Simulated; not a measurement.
According to DFT-PBEsol with PAW potentials, CeN in the rock salt structure (Fm-3m) relaxes to a = 4.989 Å. Ce has 6 nearest neighbours from 2.49 Å (octahedral); N has 6 nearest neighbours from 2.49 Å (octahedral). Against the elements it lies at -1.55 eV/atom, with no fitted shifts.

Electronic character: metallic (no gap). Gap from PBEsol with spin–orbit coupling: none (metallic). The magnetic state found is non-magnetic (starting moments vanished).

The bulk modulus is 168 GPa. The relaxed-ion elastic constants in GPa are C11 = 301, C12 = 98.5, C44 = 67.6. The elastic constants imply a Debye temperature near 414 K. The highest mode at Γ lies at 312 cm⁻¹.

Measured, for comparison: B₀ (GPa) 135 [room temperature; sources disagree; as given in Morten B. Nielsen, Davide Ceresoli, Jens-Erik Jørgensen et al., Journal of Applied Physics (2017), arXiv:1701.04237] against 168; ΔH_f (eV/atom) -1.69 [room temperature; 298 K; as given in Amanda Wang, Ryan Kingsbury, Matthew McDermott et al., Scientific Reports (2021), doi:10.1038/s41598-021-94550-5] against -1.55. The calculation is for a static lattice.

The first step of the workflow began from a Materials Project structure, measured or hypothetical; the Crystallography Open Database files this formula in space group No. 225, but the cells were not matched. Whether it is the stable phase at ambient conditions was not checked. Symmetry was held in the PBEsol relaxation; whether a distortion lowers the energy is not shown. The workflow began spin-polarised and lost its moments. The 4f shell is in the valence. No Hubbard U is applied. As this level gives no gap, shear constants depend on the k-mesh and smearing (Fermi–Dirac, 0.1 eV here). As this level gives no gap, phonon frequencies hold no LO–TO term and depend on the k-mesh and smearing (Fermi–Dirac, 0.1 eV here). On the denser mesh and wider smearing of the elastic run this cell carries a stress of 0.7 GPa. The references are the lowest solids computed at this level, not always the standard phases (solids in place of the gases). Scalar-relativistic: spin–orbit coupling is off unless named, which matters more the heavier the elements.

Potentials: the later of the program's two PAW sets.
